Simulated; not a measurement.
# C₃H₃NO: one molecule under many settings

Aim: run C₃H₃NO under a spread of inputs, and see what each costs and gives.

Method: the settings change from run to run; program: unnamed code, Gaussian basis.

### Step 1. The geometry

An earlier PBE0-D4 in a triple-zeta def2 set relaxation fixed the geometry.

SMILES `C=C1OC1=N`, 8 atoms, charge 0, spin multiplicity 1.

Atoms are counted from 1 here; the program's logs count them from 0.

Bond lengths: C1–C2 1.310 Å, C1–H6 1.081 Å, C1–H7 1.082 Å, C2–O3 1.406 Å, C2–C4 1.401 Å, O3–C4 1.378 Å, C4–N5 1.238 Å, N5–H8 1.016 Å. Angles: C2–C1–H6 119.6°, C2–C1–H7 120.9°, H6–C1–H7 119.6°, C1–C2–O3 138.0°, C1–C2–C4 163.2°, O3–C2–C4 58.8°, C2–O3–C4 60.4°, C2–C4–O3 60.8°, C2–C4–N5 164.7°, O3–C4–N5 134.5°, C4–N5–H8 111.2°.

### Step 2. CAM-B3LYP/6-31++G**

Options: atoms shaken by 0.08 Å.

in.yaml reads:

```yaml
crystal:
  periodic: [false, false, false]
  atoms:
    - {symbol: C, position_ang: [0.061524, 1.549711, -0.003737]}
    - {symbol: C, position_ang: [0.525707, 0.189480, 0.039186]}
    - {symbol: O, position_ang: [1.415239, -0.631568, 0.266349]}
    - {symbol: C, position_ang: [0.058351, -1.035225, -0.055272]}
    - {symbol: N, position_ang: [-0.480285, -2.174039, -0.107634]}
    - {symbol: H, position_ang: [-0.764052, 2.067109, -0.197236]}
    - {symbol: H, position_ang: [1.014908, 1.932498, 0.069164]}
    - {symbol: H, position_ang: [-1.608994, -2.280315, -0.279031]}
basis:
  gaussian: {orbitals: "6-31++G**"}
hamiltonian: {xc: {name: CAM-B3LYP}}
```

Launch:

```console
$ dft run in.yaml --threads 2 --pin off --events-out ev --progress --plain --max-ram 4352MiB
```

The log of the run:

```text
Functional definition: CAM-B3LYP
  name "CAM-B3LYP"
  cite "Yanai, Tew & Handy, Chem. Phys. Lett. 393, 51 (2004) doi:10.1016/j.cplett.2004.06.011"
  cite "Iikura, Tsuneda, Yanai & Hirao, J. Chem. Phys. 115, 3540 (2001) doi:10.1063/1.1383587"
  cite "Becke, Phys. Rev. A 38, 3098 (1988) doi:10.1103/PhysRevA.38.3098"
  cite "Lee, Yang & Parr, Phys. Rev. B 37, 785 (1988) doi:10.1103/PhysRevB.37.785"
  cite "Vosko, Wilk & Nusair, Can. J. Phys. 58, 1200 (1980) doi:10.1139/p80-159"
  parameter alpha = 0.19
  parameter beta = 0.46
  parameter omega = 0.33/bohr
  parameter ac = 0.81
  # Exact exchange under (alpha + beta erf(omega r))/r, Becke's under what is left of 1/r.
  exchange = (1 - alpha - beta)*b88_x + beta*b88_x_sr(omega) + alpha*exact_x + beta*exact_x_lr(omega)
  correlation = (1 - ac)*vwn5_c + ac*lyp_c
1106 factors; their error is unknown
294 factors; integrals over basis functions are off by at most 2.4e-5 eV
mean field evaluation 1: about -6682.3254 eV, gradient 5.3e1 eV
mean field evaluation 2: about -6682.2044 eV, gradient 5.5e1 eV
mean field evaluation 4: about -6688.4488 eV, gradient 3.6e0 eV
mean field evaluation 8: about -6688.4737 eV, gradient 1.8e-1 eV
mean field evaluation 16: about -6688.4424 eV, gradient 3.0e-4 eV
mean field -6688.44244017 eV, -245.7957260873 hartree, gradient 8.3e-5 eV, S^2 0.000000; 0 other end points of the search recorded, 0 dependent functions left out
reference -6688.44258665 eV, -245.7957314702 hartree; 18, 18 occupied and 95, 95 virtual orbitals, 1106 factors
Total energy: -6688.44258665 eV, -245.7957314702 hartree
```

Wall time 1.7 s (2 threads of Arm Neoverse V2, shared host); peak memory 0.38 GiB.

### Step 3. revPBE/6-31G*

Options: atoms shaken by 0.15 Å.

in.yaml reads:

```yaml
crystal:
  periodic: [false, false, false]
  atoms:
    - {symbol: C, position_ang: [0.283107, 1.644684, 0.212819]}
    - {symbol: C, position_ang: [0.450064, 0.375475, 0.069264]}
    - {symbol: O, position_ang: [1.366522, -0.804302, 0.194011]}
    - {symbol: C, position_ang: [-0.237150, -1.162506, 0.079622]}
    - {symbol: N, position_ang: [-0.387936, -2.100144, 0.217809]}
    - {symbol: H, position_ang: [-0.874507, 2.060983, -0.197048]}
    - {symbol: H, position_ang: [1.041643, 2.080791, 0.139419]}
    - {symbol: H, position_ang: [-1.796480, -2.159448, -0.263980]}
basis:
  gaussian: {orbitals: "6-31G*"}
hamiltonian: {xc: {name: revPBE}}
output: {forces: true}
```

Same command.

The log of the run (excerpt; [...] marks lines left out):

```text
Functional definition: revPBE
  name "revPBE"
  cite "Zhang & Yang, Phys. Rev. Lett. 80, 890 (1998) doi:10.1103/PhysRevLett.80.890"
  cite "Perdew, Burke & Ernzerhof, Phys. Rev. Lett. 77, 3865 (1996) doi:10.1103/PhysRevLett.77.3865"
[...]
932 factors; their error is unknown
[...]
mean field -6680.66828786 eV, -245.5100312592 hartree, gradient 3.7e-5 eV, S^2 0.000000; 0 other end points of the search recorded, 0 dependent functions left out
[...]
reference -6680.66831439 eV, -245.5100322342 hartree; 18, 18 occupied and 63, 63 virtual orbitals, 932 factors
Total energy: -6680.66831439 eV, -245.5100322342 hartree
Atom 0 at     0.283107     1.644684     0.212819 Å, force   -15.226081    -4.020240    -0.912923 eV/Å
Atom 1 at     0.450064     0.375475     0.069264 Å, force    -0.458882   -10.208342     0.255565 eV/Å
Atom 2 at     1.366522    -0.804302     0.194011 Å, force    -0.582417     4.114069     0.062491 eV/Å
Atom 3 at    -0.237150    -1.162506     0.079622 Å, force    13.248480    59.759011    -7.614423 eV/Å
Atom 4 at    -0.387936    -2.100144     0.217809 Å, force   -15.139167   -56.448501     5.971918 eV/Å
Atom 5 at    -0.874507     2.060983    -0.197048 Å, force     3.615681    -0.858288     1.530376 eV/Å
Atom 6 at     1.041643     2.080791     0.139419 Å, force    11.904385     8.305287    -0.774974 eV/Å
Atom 7 at    -1.796480    -2.159448    -0.263980 Å, force     2.638002    -0.642995     1.481970 eV/Å
Dipole moment:    -0.481022     0.374064    -0.195125 e Å
```

Wall time 0.95 s (2 threads of Arm Neoverse V2, shared host); peak memory 0.38 GiB.

Largest force 61.682 eV/Å, dipole 3.07 D.

### Step 4. SPW92/def2-TZVP

This run has atoms shaken by 0.15 Å, relativity set to none.

in.yaml reads:

```yaml
crystal:
  periodic: [false, false, false]
  atoms:
    - {symbol: C, position_ang: [0.283478, 1.669467, -0.059162]}
    - {symbol: C, position_ang: [0.483709, 0.049064, -0.046816]}
    - {symbol: O, position_ang: [1.190286, -0.893289, 0.250279]}
    - {symbol: C, position_ang: [0.242350, -1.254980, -0.158308]}
    - {symbol: N, position_ang: [-0.738715, -2.008123, -0.150556]}
    - {symbol: H, position_ang: [-0.685156, 2.168949, -0.008147]}
    - {symbol: H, position_ang: [1.061257, 2.024204, -0.151910]}
    - {symbol: H, position_ang: [-1.561006, -2.056261, -0.547142]}
basis:
  gaussian: {orbitals: def2-TZVP}
hamiltonian: {xc: {name: SPW92}, pseudopotentials: {relativity: none}}
output: {forces: true}
```

The command is unchanged.

The log of the run (excerpt; [...] marks lines left out):

```text
Functional definition: SPW92
  name "SPW92"
  cite "Dirac, Proc. Camb. Phil. Soc. 26, 376 (1930) doi:10.1017/S0305004100016108"
  cite "Slater, Phys. Rev. 81, 385 (1951) doi:10.1103/PhysRev.81.385"
  cite "Perdew & Wang, Phys. Rev. B 45, 13244 (1992) doi:10.1103/PhysRevB.45.13244"
[...]
978 factors; their error is unknown
[...]
mean field -6632.74855870 eV, -243.7490136939 hartree, gradient 3.5e-5 eV, S^2 0.000000; 0 other end points of the search recorded, 0 dependent functions left out
[...]
reference -6632.74858965 eV, -243.7490148311 hartree; 18, 18 occupied and 155, 155 virtual orbitals, 978 factors
Total energy: -6632.74858965 eV, -243.7490148311 hartree
Atom 0 at     0.283478     1.669467    -0.059162 Å, force   -11.766379   -13.968253     1.689193 eV/Å
Atom 1 at     0.483709     0.049064    -0.046816 Å, force    -6.895077    18.023702    -3.101169 eV/Å
Atom 2 at     1.190286    -0.893289     0.250279 Å, force    27.744372    -0.803986    11.092463 eV/Å
Atom 3 at     0.242350    -1.254980    -0.158308 Å, force   -25.311954    -6.997918    -8.586469 eV/Å
Atom 4 at    -0.738715    -2.008123    -0.150556 Å, force     7.202828    -3.579841     3.157846 eV/Å
Atom 5 at    -0.685156     2.168949    -0.008147 Å, force    -0.027818    -0.659106    -0.540174 eV/Å
Atom 6 at     1.061257     2.024204    -0.151910 Å, force    14.196827     7.265350    -0.911253 eV/Å
Atom 7 at    -1.561006    -2.056261    -0.547142 Å, force    -5.142800     0.720052    -2.800438 eV/Å
Dipole moment:     0.015193     0.205330    -0.132501 e Å
```

Wall time 1.3 s (2 threads of Arm Neoverse V2, shared host); peak memory 0.38 GiB.

Largest force 29.890 eV/Å, dipole 1.18 D.

### Step 5. wPBEh/pcseg-2

Set apart from the defaults: multiplicity 3, atoms shaken by 0.08 Å.

in.yaml reads:

```yaml
crystal:
  periodic: [false, false, false]
  atoms:
    - {symbol: C, position_ang: [0.124951, 1.750989, 0.101455]}
    - {symbol: C, position_ang: [0.291306, 0.362148, 0.052754]}
    - {symbol: O, position_ang: [1.184029, -0.645987, 0.314502]}
    - {symbol: C, position_ang: [0.262474, -1.088933, -0.018503]}
    - {symbol: N, position_ang: [-0.507707, -2.155385, 0.010795]}
    - {symbol: H, position_ang: [-0.819898, 2.003062, -0.139013]}
    - {symbol: H, position_ang: [1.187144, 2.178783, -0.022985]}
    - {symbol: H, position_ang: [-1.590646, -2.180841, -0.145685]}
basis:
  gaussian: {orbitals: pcseg-2}
magnetization: {spin_polarized: true, initial_magnetization: 2}
hamiltonian: {xc: {name: wPBEh}}
output: {forces: true}
```

The command is unchanged.

The log of the run (excerpt; [...] marks lines left out):

```text
Functional definition: wPBEh
  name "wPBEh"
  cite "Heyd, Scuseria & Ernzerhof, J. Chem. Phys. 118, 8207 (2003) doi:10.1063/1.1564060"
  cite "Krukau, Vydrov, Izmaylov & Scuseria, J. Chem. Phys. 125, 224106 (2006) doi:10.1063/1.2404663"
  cite "Heyd & Scuseria, J. Chem. Phys. 120, 7274 (2004) doi:10.1063/1.1668634"
  cite "Ernzerhof & Perdew, J. Chem. Phys. 109, 3313 (1998) doi:10.1063/1.476928"
  cite "Perdew, Burke & Ernzerhof, Phys. Rev. Lett. 77, 3865 (1996) doi:10.1103/PhysRevLett.77.3865"
  parent pbe
[...]
942 factors; their error is unknown
79 factors; integrals over basis functions are off by at most 4.2e-7 eV
[...]
mean field -6681.62761616 eV, -245.5452859241 hartree, gradient 3.7e-5 eV, S^2 2.009927; 2 other end points of the search recorded, 0 dependent functions left out
[...]
reference -6681.62765927 eV, -245.5452875083 hartree; 19, 17 occupied and 173, 175 virtual orbitals, 942 factors
Total energy: -6681.62765927 eV, -245.5452875083 hartree
Atom 0 at     0.124951     1.750989     0.101455 Å, force     5.695667     0.779711     1.376804 eV/Å
Atom 1 at     0.291306     0.362148     0.052754 Å, force    -3.115684    -2.970061    -2.001205 eV/Å
Atom 2 at     1.184029    -0.645987     0.314502 Å, force    25.023623     7.322435     9.822029 eV/Å
Atom 3 at     0.262474    -1.088933    -0.018503 Å, force   -26.919459   -10.006141    -7.927246 eV/Å
Atom 4 at    -0.507707    -2.155385     0.010795 Å, force     1.011643     1.256881    -0.227695 eV/Å
Atom 5 at    -0.819898     2.003062    -0.139013 Å, force    -2.703527     1.926476    -0.449975 eV/Å
Atom 6 at     1.187144     2.178783    -0.022985 Å, force    -2.299157     0.650649    -0.657315 eV/Å
Atom 7 at    -1.590646    -2.180841    -0.145685 Å, force     3.306895     1.040050     0.064604 eV/Å
Dipole moment:    -0.099648     0.463767    -0.073269 e Å
```

Wall time 8.5 s (2 threads of Arm Neoverse V2, shared host); peak memory 0.42 GiB.

Largest force 29.793 eV/Å, dipole 2.31 D, ⟨S²⟩ 2.010.

### Step 6. SVWN5/6-31++G**

Set apart from the defaults: charge +1, multiplicity 2, coordinates scaled by 1.25, a grid of angular degree 11.

in.yaml reads:

```yaml
crystal:
  periodic: [false, false, false]
  atoms:
    - {symbol: C, position_ang: [0.283791, 1.958367, 0.009148]}
    - {symbol: C, position_ang: [0.393695, 0.324625, 0.044221]}
    - {symbol: O, position_ang: [1.642236, -0.896256, 0.245149]}
    - {symbol: C, position_ang: [0.007850, -1.383268, 0.005940]}
    - {symbol: N, position_ang: [-0.714322, -2.749332, -0.086594]}
    - {symbol: H, position_ang: [-0.920227, 2.542052, -0.177195]}
    - {symbol: H, position_ang: [1.383046, 2.731204, 0.164667]}
    - {symbol: H, position_ang: [-1.961068, -2.598768, -0.275086]}
basis:
  gaussian: {orbitals: "6-31++G**", final_grid: {core_spheres: 5, valence_spheres: 4, degree: 11}}
total_charge: 1
magnetization: {spin_polarized: true, initial_magnetization: 1}
hamiltonian: {xc: {name: SVWN5}}
output: {forces: true}
```

Same command.

The log of the run (excerpt; [...] marks lines left out):

```text
Functional definition: SVWN5
  name "SVWN5"
  cite "Dirac, Proc. Camb. Phil. Soc. 26, 376 (1930) doi:10.1017/S0305004100016108"
  cite "Slater, Phys. Rev. 81, 385 (1951) doi:10.1103/PhysRev.81.385"
  cite "Vosko, Wilk & Nusair, Can. J. Phys. 58, 1200 (1980) doi:10.1139/p80-159"
[...]
1106 factors; their error is unknown
[...]
mean field -6620.27047448 eV, -243.2904525568 hartree, gradient 8.0e-6 eV, S^2 0.767450; 8 other end points of the search recorded, 0 dependent functions left out
[...]
reference -6620.27056099 eV, -243.2904557359 hartree; 18, 17 occupied and 95, 96 virtual orbitals, 1106 factors
Total energy: -6620.27056099 eV, -243.2904557359 hartree
Atom 0 at     0.283791     1.958367     0.009148 Å, force     0.543350    -1.823714     0.103277 eV/Å
Atom 1 at     0.393695     0.324625     0.044221 Å, force     1.228113    -2.021783     0.207208 eV/Å
Atom 2 at     1.642236    -0.896256     0.245149 Å, force    -6.693516     2.272556    -1.028358 eV/Å
Atom 3 at     0.007850    -1.383268     0.005940 Å, force    -0.825090    -1.965568    -0.101007 eV/Å
Atom 4 at    -0.714322    -2.749332    -0.086594 Å, force     1.147544     8.109955     0.078892 eV/Å
Atom 5 at    -0.920227     2.542052    -0.177195 Å, force     3.600175    -2.113412     0.561293 eV/Å
Atom 6 at     1.383046     2.731204     0.164667 Å, force    -3.243741    -2.590069    -0.455483 eV/Å
Atom 7 at    -1.961068    -2.598768    -0.275086 Å, force     4.243165     0.132034     0.634179 eV/Å
Dipole moment:    -0.610372     1.285345    -0.106026 e Å
```

It took 3.4 s on 2 threads of Arm Neoverse V2, shared host; peak memory 0.38 GiB.

Largest force 8.191 eV/Å, ⟨S²⟩ 0.767.

(Continued in part 2 of 2.)
